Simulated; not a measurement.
**NH3 (singlet): from Hartree-Fock to the top rungs at distance N1–H4 = 1.414 Å, 6-31G**

Aim: climb from Hartree-Fock through coupled cluster and multireference methods for NH3 (singlet) at one geometry and basis, and see what each rung misses.

Program: an electronic-structure code, Gaussian basis. Level of theory: 6-31G, core rule «outside noble gas», up to 1 orbitals frozen. These are calculated values, not measurements.

Plan: UHF; CCSD(T) on RHF; BCCD(T) on RHF; CISD; CCSDT(Q) on RHF; CISDTQ; CCSDTQ on RHF; CASSCF and MRCISD+Q, 2 electrons in 2 orbitals; CASSCF and NEVPT2, 2 electrons in 2 orbitals; CASSCF and MRCISD+Q, 8 electrons in 7 orbitals; CASSCF and NEVPT2, 8 electrons in 7 orbitals; Full CI.

15 further runs of the same task are left out: 2 for a known fault of the program, 10 that didn't finish, 3 set aside as unsound or not needed.

### Step 1. What is computed

The geometry derives from a PBE0/def2-TZVP stationary point (not a proven minimum). One bond is set to the value named and the two fragments are kept rigid.

4 atoms, charge 0, spin multiplicity 1.

Atoms are counted from 1 here; the program's logs count them from 0.

Bond lengths: N1–H2 1.012 Å, N1–H3 1.012 Å. Angles: H2–N1–H3 107.1°.

In the tables R marks a restricted determinant and U an unrestricted one; 'valence' is the active space of 8 electrons in 7 orbitals; 'pair' is the active space of 2 electrons in 2 orbitals; energies count from the table's Hartree-Fock row.

### Step 2. UHF

in.yaml

```yaml
crystal:
  periodic: [false, false, false]
  atoms:
    - {symbol: N, position_ang: [0.011169, 0.019179, -0.075458]}
    - {symbol: H, position_ang: [0.949356, 0.032203, 0.304954]}
    - {symbol: H, position_ang: [-0.471777, 0.827460, 0.296726]}
    - {symbol: H, position_ang: [-0.632789, -1.126177, 0.446915]}
basis:
  gaussian: {orbitals: 6-31G}
magnetization: {spin_polarized: true, initial_magnetization: 0}
hamiltonian: {xc: hf}
output: {orbitals: {seedname: orbitals}}
```

Launch:

```console
$ dft run in.yaml --threads 1 --pin off --events-out ev --progress --plain --max-ram 2393MiB
```

The program printed:

```text
Functional definition: HF
  name "HF"
  cite "Fock, Z. Phys. 61, 126 (1930) doi:10.1007/BF01340294"
  parent pbe
  exchange = exact_x
  correlation = 0
228 factors; integrals over basis functions are off by at most 2.8e-4 eV
mean field evaluation 1: about -1524.7602 eV, gradient 1.8e1 eV
mean field evaluation 2: about -1524.7580 eV, gradient 1.8e1 eV
mean field evaluation 4: about -1526.2937 eV, gradient 1.0e0 eV
mean field evaluation 8: about -1526.3075 eV, gradient 1.3e-3 eV
mean field evaluation 16: about -1526.2414 eV, gradient 7.2e-1 eV
mean field evaluation 32: about -1524.7588 eV, gradient 1.8e1 eV
mean field -1526.30752673 eV, -56.0907670391 hartree, gradient 1.9e-5 eV, S^2 0.000000; 0 other end points of the search recorded, 0 dependent functions left out
reference -1526.30752673 eV, -56.0907670391 hartree; 5, 5 occupied and 10, 10 virtual orbitals, 228 factors
Total energy: -1526.30752673 eV, -56.0907670391 hartree
```

It took 0.06 s on 1 thread of Arm Neoverse V2, shared host.

From the report: ⟨S²⟩ of the determinant 0.000 (pure singlet: 0.00).

The unrestricted search falls back on the restricted solution.

### Step 3. CCSD(T) on RHF

in.yaml: that of step 2 with these lines changed.

```diff
@@ -9,4 +9,3 @@
   gaussian: {orbitals: 6-31G}
-magnetization: {spin_polarized: true, initial_magnetization: 0}
-hamiltonian: {xc: hf}
-output: {orbitals: {seedname: orbitals}}
+magnetization: {spin_polarized: false}
+correlation: {method: ccsd_t, electrons: outside_noble_gas}
```

Launched as before.

The program printed:

```text
Functional definition: HF
  name "HF"
  cite "Fock, Z. Phys. 61, 126 (1930) doi:10.1007/BF01340294"
  parent pbe
  exchange = exact_x
  correlation = 0
228 factors; integrals over basis functions are off by at most 2.8e-4 eV
mean field evaluation 1: about -1524.7602 eV, gradient 2.5e1 eV
mean field evaluation 2: about -1524.7580 eV, gradient 2.5e1 eV
mean field evaluation 4: about -1526.2937 eV, gradient 1.5e0 eV
mean field evaluation 8: about -1526.3075 eV, gradient 8.8e-5 eV
mean field evaluation 16: about -1526.3086 eV, gradient 6.1e-2 eV
mean field -1526.30752673 eV, -56.0907670391 hartree, gradient 3.4e-6 eV, S^2 0.000000; 0 other end points of the search recorded, 0 dependent functions left out
1 core orbitals not correlated: weight in the atoms' cores, before any rotation towards them, 1.000 or more for the frozen orbitals, at most 0.000 for the correlated occupied ones
reference -1526.30752673 eV, -56.0907670391 hartree; 4, 4 occupied and 10, 10 virtual orbitals, 228 factors
second order -3.46883126 eV of doubles, -0.00000000 eV of singles
cycle   1  -3.69153936 eV  change   -2.2e-1 eV  update   5.2e-2
cycle   2  -3.89357559 eV  change   -2.0e-1 eV  update   2.2e-2
cycle   3  -3.92269162 eV  change   -2.9e-2 eV  update   6.3e-3
cycle   4  -3.92548492 eV  change   -2.8e-3 eV  update   2.2e-3
cycle   5  -3.92552541 eV  change   -4.0e-5 eV  update   9.9e-4
cycle   6  -3.92541576 eV  change    1.1e-4 eV  update   3.5e-4
cycle   7  -3.92546197 eV  change   -4.6e-5 eV  update   9.4e-5
cycle   8  -3.92543126 eV  change    3.1e-5 eV  update   2.4e-5
cycle   9  -3.92542935 eV  change    1.9e-6 eV  update   6.1e-6
perturbative correction -0.06502547 eV, -0.0023896419 hartree
Total energy: -1530.29798155 eV, -56.2374135487 hartree
```

Wall time 0.12 s (1 thread of Arm Neoverse V2, shared host).

From the report: correlation -3.9905 eV; T1 0.010; largest double amplitude 0.09.

### Step 4. BCCD(T) on RHF

in.yaml: that of step 3 with these lines changed.

```diff
@@ -10,2 +10,2 @@
 magnetization: {spin_polarized: false}
-correlation: {method: ccsd_t, electrons: outside_noble_gas}
+correlation: {method: bccd_t, electrons: outside_noble_gas}
```

The command is unchanged.

The program printed:

```text
Functional definition: HF
  name "HF"
  cite "Fock, Z. Phys. 61, 126 (1930) doi:10.1007/BF01340294"
  parent pbe
  exchange = exact_x
  correlation = 0
228 factors; integrals over basis functions are off by at most 2.8e-4 eV
mean field evaluation 1: about -1524.7602 eV, gradient 2.5e1 eV
mean field evaluation 2: about -1524.7580 eV, gradient 2.5e1 eV
mean field evaluation 4: about -1526.2937 eV, gradient 1.5e0 eV
mean field evaluation 8: about -1526.3075 eV, gradient 8.8e-5 eV
mean field evaluation 16: about -1526.3086 eV, gradient 6.1e-2 eV
mean field -1526.30752673 eV, -56.0907670391 hartree, gradient 3.4e-6 eV, S^2 0.000000; 0 other end points of the search recorded, 0 dependent functions left out
1 core orbitals not correlated: weight in the atoms' cores, before any rotation towards them, 1.000 or more for the frozen orbitals, at most 0.000 for the correlated occupied ones
reference -1526.30752673 eV, -56.0907670391 hartree; 4, 4 occupied and 10, 10 virtual orbitals, 228 factors
second order -3.46883126 eV of doubles, -0.00000000 eV of singles
cycle   1  -3.69849998 eV  change   -2.3e-1 eV  update   5.2e-2
cycle   2  -3.88686321 eV  change   -1.9e-1 eV  update   2.3e-2
cycle   3  -3.91658953 eV  change   -3.0e-2 eV  update   7.1e-3
cycle   4  -3.92002070 eV  change   -3.4e-3 eV  update   2.7e-3
cycle   5  -3.92080273 eV  change   -7.8e-4 eV  update   1.3e-3
cycle   6  -3.92039373 eV  change    4.1e-4 eV  update   5.4e-4
cycle   7  -3.92037409 eV  change    2.0e-5 eV  update   1.6e-4
cycle   8  -3.92038386 eV  change   -9.8e-6 eV  update   4.0e-5
cycle   9  -3.92036834 eV  change    1.6e-5 eV  update   1.1e-5
cycle  10  -3.92036833 eV  change    3.7e-9 eV  update   2.5e-6
perturbative correction -0.06935141 eV, -0.0025486174 hartree
Total energy: -1530.29724648 eV, -56.2373865354 hartree
```

Run time: 0.15 s. Hardware: 1 thread of Arm Neoverse V2, shared host.

From the report: correlation -3.9897 eV; largest double amplitude 0.09.

### Step 5. CISD

in.yaml: that of step 4 with these lines changed.

```diff
@@ -9,3 +9,2 @@
   gaussian: {orbitals: 6-31G}
-magnetization: {spin_polarized: false}
-correlation: {method: bccd_t, electrons: outside_noble_gas}
+correlation: {active_space: {ras: {orbitals: [4, 0, 10], electrons: 8, max_holes: 2, max_particles: 2}, fixed_orbitals: true}}
```

Launched as before.

The program printed:

```text
Functional definition: HF
  name "HF"
  cite "Fock, Z. Phys. 61, 126 (1930) doi:10.1007/BF01340294"
  parent pbe
  exchange = exact_x
  correlation = 0
228 factors; integrals over basis functions are off by at most 2.8e-4 eV
mean field evaluation 1: about -1524.7602 eV, gradient 2.5e1 eV
mean field evaluation 2: about -1524.7580 eV, gradient 2.5e1 eV
mean field evaluation 4: about -1526.2937 eV, gradient 1.5e0 eV
mean field evaluation 8: about -1526.3075 eV, gradient 8.8e-5 eV
mean field -1526.30752673 eV, -56.0907670391 hartree, gradient 3.4e-6 eV, S^2 0.000000; 0 other end points of the search recorded, 0 dependent functions left out
reference -1526.30752673 eV, -56.0907670391 hartree; 5, 5 occupied and 10, 10 virtual orbitals, 228 factors
state -1530.03270300 eV, -56.2276647419 hartree
Total energy: -1530.03270300 eV, -56.2276647419 hartree
```

Wall time 0.18 s (1 thread of Arm Neoverse V2, shared host).

From the report: 1,151 determinants.

### Step 6. CCSDT(Q) on RHF

in.yaml: that of step 5 with these lines changed.

```diff
@@ -9,2 +9,3 @@
   gaussian: {orbitals: 6-31G}
-correlation: {active_space: {ras: {orbitals: [4, 0, 10], electrons: 8, max_holes: 2, max_particles: 2}, fixed_orbitals: true}}
+magnetization: {spin_polarized: false}
+correlation: {method: ccsdt_q, electrons: outside_noble_gas}
```

The command is unchanged.

The program printed:

```text
Functional definition: HF
  name "HF"
  cite "Fock, Z. Phys. 61, 126 (1930) doi:10.1007/BF01340294"
  parent pbe
  exchange = exact_x
  correlation = 0
346 factors; integrals over basis functions are off by at most 2.0e-8 eV
mean field evaluation 1: about -1524.7602 eV, gradient 2.5e1 eV
mean field evaluation 2: about -1524.7580 eV, gradient 2.5e1 eV
mean field evaluation 4: about -1526.2937 eV, gradient 1.5e0 eV
mean field evaluation 8: about -1526.3075 eV, gradient 8.8e-5 eV
mean field evaluation 16: about -1526.3086 eV, gradient 6.1e-2 eV
mean field -1526.30752706 eV, -56.0907670512 hartree, gradient 3.4e-6 eV, S^2 0.000000; 0 other end points of the search recorded, 0 dependent functions left out
1 core orbitals not correlated: weight in the atoms' cores, before any rotation towards them, 1.000 or more for the frozen orbitals, at most 0.000 for the correlated occupied ones
reference -1526.30752706 eV, -56.0907670512 hartree; 4, 4 occupied and 10, 10 virtual orbitals, 346 factors
second order -3.46888740 eV of doubles, -0.00000000 eV of singles
cycle   1  -3.69156287 eV  change   -2.2e-1 eV  update   5.6e-2
cycle   2  -3.93686376 eV  change   -2.5e-1 eV  update   2.6e-2
cycle   3  -3.99459434 eV  change   -5.8e-2 eV  update   9.6e-3
cycle   4  -3.99438120 eV  change    2.1e-4 eV  update   3.1e-3
cycle   5  -3.99549176 eV  change   -1.1e-3 eV  update   1.4e-3
cycle   6  -3.99551141 eV  change   -2.0e-5 eV  update   6.2e-4
cycle   7  -3.99550700 eV  change    4.4e-6 eV  update   2.2e-4
cycle   8  -3.99552035 eV  change   -1.3e-5 eV  update   6.3e-5
cycle   9  -3.99550261 eV  change    1.8e-5 eV  update   2.1e-5
cycle  10  -3.99549502 eV  change    7.6e-6 eV  update   6.4e-6
cycle  11  -3.99549452 eV  change    5.0e-7 eV  update   2.2e-6
cycle  12  -3.99549444 eV  change    7.3e-8 eV  update   6.8e-7
perturbative correction -0.01093581 eV, -0.0004018835 hartree
Total energy: -1530.31395732 eV, -56.2380006473 hartree
```

Run time: 0.33 s. Hardware: 1 thread of Arm Neoverse V2, shared host.

From the report: correlation -4.0064 eV; T1 0.010; largest double amplitude 0.09.

### Step 7. CISDTQ

in.yaml: that of step 6 with these lines changed.

```diff
@@ -9,3 +9,2 @@
   gaussian: {orbitals: 6-31G}
-magnetization: {spin_polarized: false}
-correlation: {method: ccsdt_q, electrons: outside_noble_gas}
+correlation: {active_space: {ras: {orbitals: [4, 0, 10], electrons: 8, max_holes: 4, max_particles: 4}, fixed_orbitals: true}}
```

The command is unchanged.

The program printed:

```text
Functional definition: HF
  name "HF"
  cite "Fock, Z. Phys. 61, 126 (1930) doi:10.1007/BF01340294"
  parent pbe
  exchange = exact_x
  correlation = 0
228 factors; integrals over basis functions are off by at most 2.8e-4 eV
mean field evaluation 1: about -1524.7602 eV, gradient 2.5e1 eV
mean field evaluation 2: about -1524.7580 eV, gradient 2.5e1 eV
mean field evaluation 4: about -1526.2937 eV, gradient 1.5e0 eV
mean field evaluation 8: about -1526.3075 eV, gradient 8.8e-5 eV
mean field -1526.30752673 eV, -56.0907670391 hartree, gradient 3.4e-6 eV, S^2 0.000000; 0 other end points of the search recorded, 0 dependent functions left out
reference -1526.30752673 eV, -56.0907670391 hartree; 5, 5 occupied and 10, 10 virtual orbitals, 228 factors
state -1530.30356353 eV, -56.2376186827 hartree
Total energy: -1530.30356353 eV, -56.2376186827 hartree
```

It took 0.42 s on 1 thread of Arm Neoverse V2, shared host.

From the report: 68,449 determinants.

### Step 8. CCSDTQ on RHF

in.yaml: that of step 7 with these lines changed.

```diff
@@ -9,2 +9,3 @@
   gaussian: {orbitals: 6-31G}
-correlation: {active_space: {ras: {orbitals: [4, 0, 10], electrons: 8, max_holes: 4, max_particles: 4}, fixed_orbitals: true}}
+magnetization: {spin_polarized: false}
+correlation: {method: ccsdtq, electrons: outside_noble_gas}
```

Same command.

The program printed:

```text
Functional definition: HF
  name "HF"
  cite "Fock, Z. Phys. 61, 126 (1930) doi:10.1007/BF01340294"
  parent pbe
  exchange = exact_x
  correlation = 0
346 factors; integrals over basis functions are off by at most 2.0e-8 eV
mean field evaluation 1: about -1524.7602 eV, gradient 2.5e1 eV
mean field evaluation 2: about -1524.7580 eV, gradient 2.5e1 eV
mean field evaluation 4: about -1526.2937 eV, gradient 1.5e0 eV
mean field evaluation 8: about -1526.3075 eV, gradient 8.8e-5 eV
mean field evaluation 16: about -1526.3086 eV, gradient 6.1e-2 eV
mean field -1526.30752706 eV, -56.0907670512 hartree, gradient 3.4e-6 eV, S^2 0.000000; 0 other end points of the search recorded, 0 dependent functions left out
1 core orbitals not correlated: weight in the atoms' cores, before any rotation towards them, 1.000 or more for the frozen orbitals, at most 0.000 for the correlated occupied ones
reference -1526.30752706 eV, -56.0907670512 hartree; 4, 4 occupied and 10, 10 virtual orbitals, 346 factors
second order -3.46888740 eV of doubles, -0.00000000 eV of singles
cycle   1  -3.69156235 eV  change   -2.2e-1 eV  update   5.6e-2
cycle   2  -3.95473671 eV  change   -2.6e-1 eV  update   2.6e-2
cycle   3  -4.00272202 eV  change   -4.8e-2 eV  update   1.0e-2
cycle   4  -4.00444594 eV  change   -1.7e-3 eV  update   3.2e-3
cycle   5  -4.00618873 eV  change   -1.7e-3 eV  update   1.4e-3
cycle   6  -4.00565838 eV  change    5.3e-4 eV  update   6.4e-4
cycle   7  -4.00550629 eV  change    1.5e-4 eV  update   2.8e-4
cycle   8  -4.00567467 eV  change   -1.7e-4 eV  update   8.2e-5
cycle   9  -4.00564299 eV  change    3.2e-5 eV  update   2.4e-5
cycle  10  -4.00563283 eV  change    1.0e-5 eV  update   8.6e-6
cycle  11  -4.00563481 eV  change   -2.0e-6 eV  update   3.5e-6
cycle  12  -4.00563383 eV  change    9.8e-7 eV  update   1.2e-6
cycle  13  -4.00563409 eV  change   -2.6e-7 eV  update   3.8e-7
Total energy: -1530.31316115 eV, -56.2379713889 hartree
```

It took 1.4 s on 1 thread of Arm Neoverse V2, shared host.

From the report: correlation -4.0056 eV; T1 0.010; largest double amplitude 0.09.

(Continued in part 2 of 2.)
